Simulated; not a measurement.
**CH₂N+ (quintet): correlated methods under varied settings**

What do other methods and options give for CH₂N+ (quintet) at this geometry, and how long do they take?

Program: an electronic-structure code, Gaussian basis. Level of theory: the settings change from run to run. These are calculated values, not measurements.

22 further runs of the same task are left out: 10 that didn't finish, 12 set aside as unsound or not needed.

**1. The system**

The geometry is a PBE0/def2-TZVP stationary point (not a proven minimum) of the parent state, kept for this charge and spin.

4 atoms, charge 1, spin multiplicity 5.

Atoms are counted from 1 here; the program's logs count them from 0.

Bond lengths: N1–C2 1.365 Å, N1–H3 1.004 Å, N1–H4 1.004 Å. Angles: C2–N1–H3 120.7°, C2–N1–H4 120.7°, H3–N1–H4 118.6°.

**2. HF/cc-pVDZ**

File in.yaml:

```yaml
crystal:
  periodic: [false, false, false]
  atoms:
    - {symbol: N, position_ang: [0.000000, 0.000000, 0.548062]}
    - {symbol: C, position_ang: [0.000000, 0.000000, -0.817088]}
    - {symbol: H, position_ang: [0.000000, 0.863263, 1.060214]}
    - {symbol: H, position_ang: [0.000000, -0.863263, 1.060214]}
basis:
  gaussian: {orbitals: cc-pVDZ}
total_charge: 1
magnetization: {spin_polarized: true, initial_magnetization: 4}
hamiltonian: {xc: hf}
output: {forces: true, orbitals: {seedname: orbitals}}
```

On the command line:

```
$ dft run in.yaml --threads 1 --pin off --events-out ev --progress --plain --max-ram 2393MiB
```

Output:

```text
Functional definition: HF
  name "HF"
  cite "Fock, Z. Phys. 61, 126 (1930) doi:10.1007/BF01340294"
  parent pbe
  exchange = exact_x
  correlation = 0
355 factors; integrals over basis functions are off by at most 1.3e-3 eV
mean field evaluation 1: about -2527.2761 eV, gradient 1.6e1 eV
mean field evaluation 2: about -2527.2774 eV, gradient 1.6e1 eV
mean field evaluation 4: about -2529.2101 eV, gradient 2.5e0 eV
mean field evaluation 8: about -2529.2984 eV, gradient 9.3e-2 eV
mean field -2529.29851099 eV, -92.9500058588 hartree, gradient 1.4e-5 eV, S^2 6.007580; 0 other end points of the search recorded, 0 dependent functions left out
the calculation of the forces begins
reference -2529.29851099 eV, -92.9500058588 hartree; 9, 5 occupied and 29, 33 virtual orbitals, 355 factors
Total energy: -2529.29851099 eV, -92.9500058588 hartree
Atom 0 at     0.000000     0.000000     0.548062 Å, force    -0.000000    -0.000000     4.365595 eV/Å
Atom 1 at     0.000000     0.000000    -0.817088 Å, force    -0.000000     0.000000    -5.376881 eV/Å
Atom 2 at     0.000000     0.863263     1.060214 Å, force     0.000000     0.612072     0.505643 eV/Å
Atom 3 at     0.000000    -0.863263     1.060214 Å, force     0.000000    -0.612072     0.505643 eV/Å
Dipole moment:    -0.000000    -0.000000     0.483767 e Å
```

It took 0.18 s on 1 thread of Arm Neoverse V2, shared host.

From the report: ⟨S²⟩ of the determinant 6.008 (pure quintet: 6.00).

**3. CISDTQ/STO-3G**

in.yaml, as its differences from that of step 2:

```diff
@@ -8,6 +8,5 @@
 basis:
-  gaussian: {orbitals: cc-pVDZ}
+  gaussian: {orbitals: STO-3G}
 total_charge: 1
-magnetization: {spin_polarized: true, initial_magnetization: 4}
-hamiltonian: {xc: hf}
-output: {forces: true, orbitals: {seedname: orbitals}}
+magnetization: {spin_polarized: false, initial_magnetization: 4}
+correlation: {active_space: {ras: {orbitals: [3, 4, 3], electrons: 10, max_holes: 4, max_particles: 4}, fixed_orbitals: true}}
```

The command is unchanged.

Output:

```text
Functional definition: HF
  name "HF"
  cite "Fock, Z. Phys. 61, 126 (1930) doi:10.1007/BF01340294"
  parent pbe
  exchange = exact_x
  correlation = 0
160 factors; integrals over basis functions are off by at most 3.0e-5 eV
mean field evaluation 1: about -2496.6674 eV, gradient 1.1e1 eV
mean field evaluation 2: about -2496.7420 eV, gradient 1.1e1 eV
mean field evaluation 4: about -2498.3274 eV, gradient 7.7e-1 eV
mean field evaluation 8: about -2498.3338 eV, gradient 8.8e-7 eV
mean field -2498.33376327 eV, -91.8120723688 hartree, gradient 2.3e-6 eV, S^2 6.000000; 0 other end points of the search recorded, 0 dependent functions left out
reference -2498.33376327 eV, -91.8120723688 hartree; 9, 5 occupied and 3, 7 virtual orbitals, 160 factors
state -2499.99862361 eV, -91.8732548578 hartree
Total energy: -2499.99862361 eV, -91.8732548578 hartree
```

Run time: 0.45 s. Hardware: 1 thread of Arm Neoverse V2, shared host.

From the report: 3,283 determinants.

**4. CASSCF(6,5)/cc-pVDZ**

in.yaml, as its differences from that of step 3:

```diff
@@ -8,5 +8,6 @@
 basis:
-  gaussian: {orbitals: STO-3G}
+  gaussian: {orbitals: cc-pVDZ}
 total_charge: 1
 magnetization: {spin_polarized: false, initial_magnetization: 4}
-correlation: {active_space: {ras: {orbitals: [3, 4, 3], electrons: 10, max_holes: 4, max_particles: 4}, fixed_orbitals: true}}
+correlation: {active_space: {window: {electrons: 6, orbitals: 5}}}
+accuracy: high
```

Same command.

Output:

```text
Functional definition: HF
  name "HF"
  cite "Fock, Z. Phys. 61, 126 (1930) doi:10.1007/BF01340294"
  parent pbe
  exchange = exact_x
  correlation = 0
821 factors; integrals over basis functions are off by at most 3.3e-9 eV
mean field evaluation 1: about -2527.1862 eV, gradient 1.8e1 eV
mean field evaluation 2: about -2527.1871 eV, gradient 1.8e1 eV
mean field evaluation 4: about -2529.1435 eV, gradient 2.0e0 eV
mean field evaluation 8: about -2529.1614 eV, gradient 5.2e-5 eV
mean field -2529.16138823 eV, -92.9449666901 hartree, gradient 5.7e-8 eV, S^2 6.000000; 0 other end points of the search recorded, 0 dependent functions left out
reference -2529.16138823 eV, -92.9449666901 hartree; 9, 5 occupied and 29, 33 virtual orbitals, 821 factors
state -2529.16138823 eV, -92.9449666901 hartree
Total energy: -2529.16138823 eV, -92.9449666901 hartree
```

Wall time 0.36 s (1 thread of Arm Neoverse V2, shared host).

From the report: 5 determinants; active occupations 2.00, 1.00, 1.00, 1.00, 1.00. With so small a space the active step adds no correlation: the energy is the mean field's.

**5. MP2 on UHF/def2-mTZVP**

in.yaml, as its differences from that of step 4:

```diff
@@ -8,6 +8,6 @@
 basis:
-  gaussian: {orbitals: cc-pVDZ}
+  gaussian: {orbitals: def2-mTZVP}
 total_charge: 1
-magnetization: {spin_polarized: false, initial_magnetization: 4}
-correlation: {active_space: {window: {electrons: 6, orbitals: 5}}}
-accuracy: high
+magnetization: {spin_polarized: true, initial_magnetization: 4}
+correlation: {method: mp2, electrons: valence}
+output: {forces: true}
```

Launched as before.

Output, cut to the lines that bear on the results:

```text
Functional definition: HF
  name "HF"
  cite "Fock, Z. Phys. 61, 126 (1930) doi:10.1007/BF01340294"
  parent pbe
[...]
402 factors; integrals over basis functions are off by at most 1.5e-3 eV
[...]
mean field -2529.80944800 eV, -92.9687824476 hartree, gradient 2.5e-6 eV, S^2 6.008159; 0 other end points of the search recorded, 0 dependent functions left out
2 core orbitals not correlated: weight in the atoms' cores, before any rotation towards them, 1.000 or more for the frozen orbitals, at most 0.000 for the correlated occupied ones
reference -2529.80944800 eV, -92.9687824476 hartree; 7, 3 occupied and 35, 39 virtual orbitals, 402 factors
second order -4.72440318 eV of doubles, -0.00000000 eV of singles
[...]
Total energy: -2534.53385118 eV, -93.1424010621 hartree
Atom 0 at     0.000000     0.000000     0.548062 Å, force     0.000000     0.000000     4.079520 eV/Å
Atom 1 at     0.000000     0.000000    -0.817088 Å, force    -0.000000    -0.000000    -5.467066 eV/Å
Atom 2 at     0.000000     0.863263     1.060214 Å, force    -0.000000     0.906501     0.693773 eV/Å
Atom 3 at     0.000000    -0.863263     1.060214 Å, force    -0.000000    -0.906501     0.693773 eV/Å
Dipole moment:    -0.000000     0.000000     0.502038 e Å
```

Wall time 0.33 s (1 thread of Arm Neoverse V2, shared host).

From the report: ⟨S²⟩ of the determinant 6.008 (pure quintet: 6.00).

**6. CCSD on UHF/6-31G***

in.yaml, as its differences from that of step 5:

```diff
@@ -8,6 +8,6 @@
 basis:
-  gaussian: {orbitals: def2-mTZVP}
+  gaussian: {orbitals: "6-31G*"}
 total_charge: 1
 magnetization: {spin_polarized: true, initial_magnetization: 4}
-correlation: {method: mp2, electrons: valence}
+correlation: {method: ccsd, electrons: all}
 output: {forces: true}
```

Same command.

Output, cut to the lines that bear on the results:

```text
Functional definition: HF
  name "HF"
  cite "Fock, Z. Phys. 61, 126 (1930) doi:10.1007/BF01340294"
  parent pbe
[...]
346 factors; integrals over basis functions are off by at most 1.9e-3 eV
[...]
mean field -2529.02950609 eV, -92.9401201112 hartree, gradient 1.9e-6 eV, S^2 6.007686; 0 other end points of the search recorded, 0 dependent functions left out
reference -2529.02950609 eV, -92.9401201112 hartree; 9, 5 occupied and 25, 29 virtual orbitals, 346 factors
second order -4.67366473 eV of doubles, -0.00000000 eV of singles
cycle   1  -5.16636057 eV  change   -4.9e-1 eV  update   4.2e-2
[...]
cycle  10  -5.36002772 eV  change   -8.9e-7 eV  update   2.0e-6
[...]
Total energy: -2534.38953381 eV, -93.1370974968 hartree
Atom 0 at     0.000000     0.000000     0.548062 Å, force     0.000000    -0.000000     4.076324 eV/Å
Atom 1 at     0.000000     0.000000    -0.817088 Å, force    -0.000000     0.000000    -5.721464 eV/Å
Atom 2 at     0.000000     0.863263     1.060214 Å, force     0.000000     1.097469     0.822570 eV/Å
Atom 3 at     0.000000    -0.863263     1.060214 Å, force     0.000000    -1.097469     0.822570 eV/Å
Dipole moment:    -0.000000     0.000000     0.501746 e Å
```

It took 1.2 s on 1 thread of Arm Neoverse V2, shared host.

From the report: ⟨S²⟩ of the determinant 6.008 (pure quintet: 6.00); correlation -5.3600 eV; T1 0.008; largest double amplitude 0.03.

**7. CCSDTQ/STO-3G**

in.yaml, as its differences from that of step 6:

```diff
@@ -8,6 +8,7 @@
 basis:
-  gaussian: {orbitals: "6-31G*"}
+  gaussian: {orbitals: STO-3G, fitting: {mean_field: def2-universal-jkfit}}
 total_charge: 1
 magnetization: {spin_polarized: true, initial_magnetization: 4}
-correlation: {method: ccsd, electrons: all}
-output: {forces: true}
+hamiltonian: {xc: {name: B3LYP}}
+correlation: {method: ccsdtq, electrons: valence}
+scf: {lower_state_search: off}
```

The command is unchanged.

Output, cut to the lines that bear on the results:

```text
Functional definition: B3LYP
  name "B3LYP"
  cite "Stephens, Devlin, Chabalowski & Frisch, J. Phys. Chem. 98, 11623 (1994) doi:10.1021/j100096a001"
  cite "Becke, Phys. Rev. A 38, 3098 (1988) doi:10.1103/PhysRevA.38.3098"
  cite "Lee, Yang & Parr, Phys. Rev. B 37, 785 (1988) doi:10.1103/PhysRevB.37.785"
  cite "Vosko, Wilk & Nusair, Can. J. Phys. 58, 1200 (1980) doi:10.1139/p80-159"
[...]
188 factors; integrals over basis functions are off by at most 4.4e-3 eV
[...]
mean field -2508.74363553 eV, -92.1946281183 hartree, gradient 1.8e-6 eV, S^2 6.001574; 0 other end points of the search recorded, 0 dependent functions left out
2 core orbitals not correlated: weight in the atoms' cores, before any rotation towards them, 1.000 or more for the frozen orbitals, at most 0.000 for the correlated occupied ones
reference -2498.31439491 eV, -91.8113605946 hartree; 7, 3 occupied and 3, 7 virtual orbitals, 188 factors
second order -1.12263489 eV of doubles, -0.04781565 eV of singles
cycle   1  -1.47282500 eV  change   -3.0e-1 eV  update   4.0e-2
[...]
cycle  11  -1.67675820 eV  change    3.8e-7 eV  update   6.8e-7
Total energy: -2499.99115311 eV, -91.8729803218 hartree
Checks for a lower state left out: stability, starts, cluster_reference, orbital_swaps, neighbouring_geometries, increment
```

Wall time 12 s (1 thread of Arm Neoverse V2, shared host).

From the report: ⟨S²⟩ of the determinant 6.002 (pure quintet: 6.00); correlation -1.6768 eV; T1 0.012; largest double amplitude 0.06. The orbitals are Kohn-Sham ones, so correlation energy and T1 don't compare with those on Hartree-Fock orbitals.

**8. The runs in one table**

Where basis and cores are those of an earlier UCCSDT(Q)/cc-pVDZ run (-2534.7670 eV), and the state is the same kind, the miss against it is given.

```csv
level,correlated,functions,energy (eV),from UCCSDT(Q) (meV),time
HF/cc-pVDZ,,38,-2529.2985,5468.4,0.18 s
CISDTQ/STO-3G,outside noble gas,12,-2499.9986,,0.45 s
"CASSCF(6,5)/cc-pVDZ",,38,-2529.1614,5605.6,0.36 s
MP2 on UHF/def2-mTZVP,valence,44,-2534.5339,,0.33 s
CCSD on UHF/6-31G*,all,34,-2534.3895,,1.2 s
CCSDTQ/STO-3G (on B3LYP orbitals),valence,12,-2499.9912,,12 s
```

**9. Outcome**

| quantity | value |
| --- | --- |
| runs | 6 |
| quickest | HF/cc-pVDZ, 0.18 s |
| slowest | CCSDTQ/STO-3G (on B3LYP orbitals), 12 s |

Total energies in different bases, with other cores or another treatment of relativity can't be set against each other. CCSDTQ/STO-3G (on B3LYP orbitals) took 64 times as long as HF/cc-pVDZ; the jobs differ in more than the method. Hartree-Fock, CASSCF and CASCI lack dynamic correlation by design.
